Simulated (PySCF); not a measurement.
# C₃H₅F₃: NMR shifts at several levels of theory, part 1 of 2

How much do the NMR shifts of C₃H₅F₃ (`CCC(F)(F)F`) depend on the level of theory, and what does each level cost?

The runs use PySCF 2.14.0, with density-fitted response routines of our own; the level of theory stands in each step. All values are computed, except where a source is named. Atoms count from 0, in the outputs and in this text.

**What was measured.**

From Wikipedia, Fluorine-19 nuclear magnetic resonance spectroscopy: ¹⁹F shift of F3, F4, F5 against CFCl3 (phase not stated) -70 ppm.

The results are compared with them further down.

## Step 1: The starting structure

11 atoms, charge 0, multiplicity 1; geometry from: MMFF94s.

Bonds of the start (Å): C0–C1 1.52, C1–C2 1.51, C2–F3 1.35, C2–F4 1.35, C2–F5 1.35, C0–H6 1.09, C0–H7 1.09, C0–H8 1.09, C1–H9 1.10, C1–H10 1.10.

## Step 2: Relaxing the molecule at PBE0-D3(BJ)/def2-SVP

The job: settings as JSON, then the geometry in Å.

```
{"job": {"xc": "PBE0", "basis": "def2-SVP", "d3": "d3bj", "grid": 1, "kind": "geom"}, "charge": 0, "multiplicity": 1}
C     -1.257462     0.234440     0.387023
C     -0.035070    -0.626686     0.117447
C      1.222328     0.201990    -0.021529
F      1.124830     1.076219    -1.045405
F      2.289323    -0.592024    -0.260249
F      1.476636     0.902835     1.103748
H     -1.141515     0.802200     1.315714
H     -1.427253     0.943045    -0.429869
H     -2.149207    -0.392995     0.482372
H      0.090707    -1.344503     0.935374
H     -0.193317    -1.204521    -0.799696
```

What it wrote:

```text
step   0  E = -416.14869902  max force = 0.012760
step   1  E = -416.14941027  max force = 0.004050
step   2  E = -416.14967217  max force = 0.000972
step   3  E = -416.14978946  max force = 0.001041
step   4  E = -416.14985072  max force = 0.001302
step   5  E = -416.14989237  max force = 0.000717
step   6  E = -416.14990344  max force = 0.000172
optimisation converged
```

Wall time 28 s (1 thread, shared host).

Along the way:

| step | energy from step 0 (eV) | largest force component (eV/Å) |
| --- | --- | --- |
| 0 | 0.0000 | 0.6561 |
| 1 | -0.0194 | 0.2083 |
| 2 | -0.0265 | 0.0500 |
| 3 | -0.0297 | 0.0535 |
| 4 | -0.0313 | 0.0670 |
| 5 | -0.0325 | 0.0369 |
| 6 | -0.0328 | 0.0088 |

Distances of close pairs at the start and the end, largest changes first:

| bond | before (Å) | after (Å) | change (Å) |
| --- | --- | --- | --- |
| C2–F4 | 1.351 | 1.337 | -0.014 |
| C2–F3 | 1.350 | 1.339 | -0.011 |
| C2–F5 | 1.350 | 1.339 | -0.011 |
| C1–C2 | 1.512 | 1.505 | -0.007 |
| C1–H9 | 1.095 | 1.101 | +0.005 |
| C0–H6 | 1.095 | 1.100 | +0.005 |
| C1–H10 | 1.095 | 1.101 | +0.005 |
| C0–H7 | 1.095 | 1.100 | +0.005 |

The final coordinates are the input of the step that follows.

| at the end point | value |
| --- | --- |
| point group (found at 0.08 Å tolerance) | Cs |
| rotational constants (GHz, main isotopes) | 5.256, 2.772, 2.746 |
| dipole moment (D) | 2.21 |

## Step 3: Nuclear shieldings: HF/pcSseg-2

The job: settings as JSON, then the geometry in Å.

```
{"job": {"kind": "nmr", "xc": "HF", "basis": "pcSseg-2", "pop": false}, "charge": 0, "multiplicity": 1}
C     -1.244701     0.192363     0.532704
C     -0.062591    -0.595289    -0.002980
C      1.203261     0.216186    -0.075293
F      1.059113     1.292799    -0.857896
F      2.216334    -0.503244    -0.569322
F      1.577569     0.655268     1.132873
H     -1.036993     0.577950     1.541444
H     -1.474852     1.048793    -0.117418
H     -2.138918    -0.443496     0.589700
H      0.158838    -1.468615     0.629413
H     -0.257058    -0.972718    -1.018305
```

Level: GIAO HF/pcSseg-2 NMR shielding, non-relativistic, gas phase.

What it wrote:

```text
final grid: 95296 points
cycle   1  E = -414.8480842961  dE =  1.084e+00  |g| = 9.345e-01  |ddm| = 2.086e+00
cycle   2  E = -414.9688852224  dE = -1.208e-01  |g| = 5.730e-01  |ddm| = 6.890e-01
cycle   3  E = -415.0175481491  dE = -4.866e-02  |g| = 6.638e-02  |ddm| = 2.254e-01
cycle   4  E = -415.0189452156  dE = -1.397e-03  |g| = 1.930e-02  |ddm| = 6.583e-02
cycle   5  E = -415.0190523251  dE = -1.071e-04  |g| = 3.966e-03  |ddm| = 1.742e-02
cycle   6  E = -415.0190597945  dE = -7.469e-06  |g| = 9.843e-04  |ddm| = 5.219e-03
cycle   7  E = -415.0190602136  dE = -4.191e-07  |g| = 2.651e-04  |ddm| = 1.119e-03
cycle   8  E = -415.0190602478  dE = -3.423e-08  |g| = 7.557e-05  |ddm| = 3.483e-04
cycle   9  E = -415.0190602498  dE = -2.036e-09  |g| = 2.895e-05  |ddm| = 7.725e-05
cycle  10  E = -415.0190602501  dE = -2.666e-10  |g| = 6.941e-06  |ddm| = 2.976e-05
converged SCF energy = -415.0190602501

GIAO shielding tensors (ppm)
atom      isotropic    diamagn.    paramagn.     s11        s22        s33       span
  0 C      182.768     238.481     -55.713    176.302    181.063    190.940     14.638
  1 C      162.354     241.268     -78.914    149.932    158.492    178.638     28.706
  2 C       72.667     238.181    -165.514     65.651     67.515     84.837     19.186
  3 F      302.215     468.982    -166.767    211.394    315.722    379.529    168.134
  4 F      292.723     466.499    -173.776    204.576    295.043    378.552    173.976
  5 F      301.866     468.167    -166.301    211.166    314.332    380.099    168.932
  6 H       30.431      29.491       0.940     25.608     29.103     36.581     10.973
  7 H       30.428      29.797       0.631     25.629     29.007     36.649     11.019
  8 H       30.597      28.647       1.950     26.007     27.621     38.163     12.155
  9 H       29.861      29.986      -0.126     25.407     28.876     35.299      9.891
 10 H       29.861      30.451      -0.590     25.402     28.878     35.304      9.902
```

Run time: 20 s. Hardware: 1 thread, shared host.

Shifts follow as δ = σ(reference) − σ, with reference shieldings (ppm) from runs at the same level and on the same kind of geometry: ¹H TMS 31.68, ¹³C TMS 191.5, ¹⁹F CFCl3 245.3. The references are single molecules in the gas phase, so shifts against H2O, NH3, PH3, H3PO4 or CFCl3 are not on the usual liquid scales and can be off by tens of ppm. Atoms listed in one row are averaged.

| atoms | environment | σ (ppm) | δ (ppm) | measured |
| --- | --- | --- | --- | --- |
| C2 | CF3 carbon | 72.7 | 118.8 | – |
| C1 | sp3 CH2 | 162.4 | 29.1 | – |
| C0 | methyl carbon | 182.8 | 8.7 | – |
| H9, H10 | hydrogen on an sp3 CH2 | 29.86 | 1.82 | – |
| H6, H7, H8 | hydrogen on a methyl carbon | 30.49 | 1.20 | – |
| F3, F4, F5 | fluorine of a CF3 group | 298.9 | -53.7 | -70.0 |

Measured data from: Wikipedia, Fluorine-19 nuclear magnetic resonance spectroscopy, against CFCl3.

## Step 4: Nuclear shieldings: LDA/pcSseg-2

Settings changed since step 3:

```diff
@@ -1,2 +1,2 @@
-{"job": {"kind": "nmr", "xc": "HF", "basis": "pcSseg-2", "pop": false}, "charge": 0, "multiplicity": 1}
+{"job": {"kind": "nmr", "xc": "LDA", "basis": "pcSseg-2", "pop": false}, "charge": 0, "multiplicity": 1}
 C     -1.244701     0.192363     0.532704
```

Method: GIAO LDA/pcSseg-2 NMR shielding, non-relativistic, gas phase.

What it wrote:

```text
coarse grid: 9616 points
cycle   1  E = -413.9477012490  dE =  6.733e-01  |g| = 9.161e-01  |ddm| = 2.265e+00
cycle   2  E = -413.6295954048  dE =  3.181e-01  |g| = 1.694e+00  |ddm| = 1.129e+00
cycle   3  E = -414.0889478242  dE = -4.594e-01  |g| = 1.183e-01  |ddm| = 7.321e-01
cycle   4  E = -414.0911504700  dE = -2.203e-03  |g| = 6.345e-02  |ddm| = 1.041e-01
cycle   5  E = -414.0919901962  dE = -8.397e-04  |g| = 9.773e-03  |ddm| = 3.874e-02
cycle   6  E = -414.0920083846  dE = -1.819e-05  |g| = 3.454e-03  |ddm| = 8.054e-03
cycle   7  E = -414.0920102043  dE = -1.820e-06  |g| = 9.459e-04  |ddm| = 2.384e-03
final grid: 95296 points
cycle   8  E = -414.0828037656  dE = -1.162e-04  |g| = 6.155e-03  |ddm| = 4.553e-02
cycle   9  E = -414.0827886463  dE =  1.512e-05  |g| = 1.105e-02  |ddm| = 8.197e-03
cycle  10  E = -414.0828102598  dE = -2.161e-05  |g| = 9.011e-04  |ddm| = 5.596e-03
cycle  11  E = -414.0828103540  dE = -9.426e-08  |g| = 4.154e-04  |ddm| = 6.269e-04
cycle  12  E = -414.0828103869  dE = -3.285e-08  |g| = 6.917e-05  |ddm| = 2.361e-04
cycle  13  E = -414.0828103874  dE = -5.338e-10  |g| = 3.410e-05  |ddm| = 4.392e-05
cycle  14  E = -414.0828103876  dE = -1.933e-10  |g| = 3.537e-06  |ddm| = 1.773e-05
converged SCF energy = -414.0828103876

GIAO shielding tensors (ppm)
atom      isotropic    diamagn.    paramagn.     s11        s22        s33       span
  0 C      174.046     243.057     -69.011    165.788    170.007    186.343     20.555
  1 C      147.585     246.570     -98.985    132.078    142.618    168.057     35.979
  2 C       33.475     239.906    -206.431     30.135     32.925     37.366      7.231
  3 F      240.602     469.875    -229.273    147.977    254.407    319.422    171.445
  4 F      228.695     467.345    -238.649    139.056    230.140    316.890    177.834
  5 F      240.267     469.049    -228.781    147.548    252.735    320.519    172.971
  6 H       29.684      29.235       0.449     25.192     28.406     35.452     10.260
  7 H       29.680      29.350       0.330     25.204     28.315     35.522     10.318
  8 H       29.834      28.782       1.052     25.407     27.182     36.913     11.506
  9 H       28.772      30.225      -1.453     24.530     28.285     33.502      8.972
 10 H       28.773      30.423      -1.650     24.523     28.289     33.507      8.984
```

Run time: 44 s. Hardware: 1 thread, shared host.

Key values: δ C2 146.8, C1 32.7, C0 6.2, F3 -98.3, H9 2.00, H6 1.04 ppm (means over like atoms).

## Step 5: Nuclear shieldings: PBE/pcSseg-2

Settings changed since step 4:

```diff
@@ -1,2 +1,2 @@
-{"job": {"kind": "nmr", "xc": "LDA", "basis": "pcSseg-2", "pop": false}, "charge": 0, "multiplicity": 1}
+{"job": {"kind": "nmr", "xc": "PBE", "basis": "pcSseg-2", "pop": false}, "charge": 0, "multiplicity": 1}
 C     -1.244701     0.192363     0.532704
```

With the program's defaults for keys left out, this is: GIAO PBE/pcSseg-2 NMR shielding, non-relativistic, gas phase.

What it wrote:

```text
coarse grid: 9616 points
cycle   1  E = -416.4738175322  dE =  6.844e-01  |g| = 9.403e-01  |ddm| = 2.121e+00
cycle   2  E = -416.1522221242  dE =  3.216e-01  |g| = 1.724e+00  |ddm| = 1.169e+00
cycle   3  E = -416.6186066179  dE = -4.664e-01  |g| = 1.165e-01  |ddm| = 7.598e-01
cycle   4  E = -416.6208170348  dE = -2.210e-03  |g| = 6.347e-02  |ddm| = 1.114e-01
cycle   5  E = -416.6216892594  dE = -8.722e-04  |g| = 9.831e-03  |ddm| = 4.015e-02
cycle   6  E = -416.6217078954  dE = -1.864e-05  |g| = 3.207e-03  |ddm| = 8.368e-03
cycle   7  E = -416.6217095009  dE = -1.605e-06  |g| = 8.116e-04  |ddm| = 2.375e-03
final grid: 95296 points
cycle   8  E = -416.6205443212  dE = -1.568e-04  |g| = 1.302e-02  |ddm| = 5.243e-02
cycle   9  E = -416.6204728094  dE =  7.151e-05  |g| = 2.353e-02  |ddm| = 1.843e-02
cycle  10  E = -416.6205787846  dE = -1.060e-04  |g| = 1.710e-03  |ddm| = 1.184e-02
cycle  11  E = -416.6205792066  dE = -4.220e-07  |g| = 6.495e-04  |ddm| = 1.247e-03
cycle  12  E = -416.6205792815  dE = -7.485e-08  |g| = 1.231e-04  |ddm| = 3.736e-04
cycle  13  E = -416.6205792833  dE = -1.774e-09  |g| = 6.124e-05  |ddm| = 9.027e-05
cycle  14  E = -416.6205792838  dE = -5.087e-10  |g| = 1.701e-05  |ddm| = 3.918e-05
converged SCF energy = -416.6205792838

GIAO shielding tensors (ppm)
atom      isotropic    diamagn.    paramagn.     s11        s22        s33       span
  0 C      170.910     242.466     -71.555    162.905    166.781    183.045     20.140
  1 C      146.645     246.037     -99.392    131.990    142.484    165.461     33.471
  2 C       36.789     239.475    -202.686     34.105     36.892     39.370      5.265
  3 F      245.858     470.795    -224.938    154.011    256.544    327.019    173.008
  4 F      233.718     467.887    -234.168    144.813    231.287    325.055    180.243
  5 F      245.519     469.825    -224.306    153.570    254.942    328.044    174.474
  6 H       30.054      29.697       0.357     25.735     28.876     35.552      9.817
  7 H       30.051      29.924       0.128     25.748     28.786     35.620      9.872
  8 H       30.214      28.859       1.355     25.973     27.644     37.025     11.052
  9 H       29.229      30.521      -1.292     25.146     28.767     33.774      8.629
 10 H       29.230      30.878      -1.649     25.141     28.770     33.778      8.636
```

It took 52 s on 1 thread, shared host.

This run: δ C2 142.6, C1 32.7, C0 8.5, F3 -98.8, H9 1.95, H6 1.07 ppm (means over like atoms).

(Continued in part 2 of 2.)
